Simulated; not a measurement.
**Li2Se: computed property card**

Li$_{2}$Se:
```cif
data_Li8Se4
_chemical_formula_sum 'Li8 Se4'
_space_group_name_H-M_alt 'Fm-3m'
_space_group_IT_number 225
_space_group_name_Hall '-F 4 2 3'
_cell_length_a 5.84893
_cell_length_b 5.84893
_cell_length_c 5.84893
_cell_angle_alpha 90.000
_cell_angle_beta 90.000
_cell_angle_gamma 90.000
loop_
_atom_site_label
_atom_site_type_symbol
_atom_site_symmetry_multiplicity
_atom_site_Wyckoff_symbol
_atom_site_fract_x
_atom_site_fract_y
_atom_site_fract_z
_atom_site_occupancy
Li1 Li 8 c 0.25000 0.25000 0.25000 1
Se1 Se 4 a 0.00000 0.00000 0.00000 1
```
(The calculation used a cell of 3 atoms; values per cell refer to that cell.)

Space group Fm-3m (No. 225), anti-fluorite; conventional cell a = 5.849 Å, b = 5.849 Å, c = 5.849 Å, α = 90.00°, β = 90.00°, γ = 90.00°.

Method: plane-wave PAW LDA. The cell and atoms are relaxed at this level. Other levels are named where they apply.

### Cell and energy

| Quantity | Result |
|---|---|
| Volume per atom | 16.67 Å³ |
| Density | 3.08 g/cm³ |
| Formation energy from the elements (no fitted shifts) | -1.31 eV/atom |

### Electronic structure

| Property | Result |
|---|---|
| Band gap | 2.74 eV (indirect) |
| Valence-band maximum | at Γ |
| Conduction-band minimum | at X (3 equivalent valleys) |
| Smallest direct gap on the standard path | 3.53 eV |
| Electron effective mass | 0.30, 0.30, 0.61 mₑ (principal values) |
| Hole effective mass, band 1 of 3 at the edge | 0.73 along [100], 5.7 along [110], 1.7 along [111] (mₑ) |
| Hole effective mass, band 2 of 3 at the edge | 0.73 along [100], 0.73 along [110], 1.7 along [111] (mₑ) |
| Hole effective mass, band 3 of 3 at the edge | 0.35 along [100], 0.25 along [110], 0.22 along [111] (mₑ) |

### Mechanics

| Property | Value |
|---|---|
| Bulk modulus (Birch–Murnaghan fit) | 38.5 GPa |
| Pressure derivative B′ | 3.9 |

Measured values beside these (the calculation is for a static lattice, so differences also hold thermal and zero-point effects unless the basis says static lattice):

| quantity | measured | LDA | basis and source |
|---|---|---|---|
| a (Å) | 6.002 | 5.849 | temperature not stated; as given in Syrotyuk, Shved, Condensed Matter Physics (2015), arXiv:1510.06546 |
| ΔH_f (eV/atom) | -1.45 | -1.31 | room temperature; 298 K; as given in Yubo Zhang, Daniil A. Kitchaev, Julia Yang et al., npj Computational Materials (2018), doi:10.1038/s41524-018-0065-z |

The LDA relaxation kept the symmetry of its start. The references are the lowest solids computed at this level, not always the standard phases. Spin–orbit coupling is left out wherever it is not named.

Potentials: the later of the program's two PAW sets.
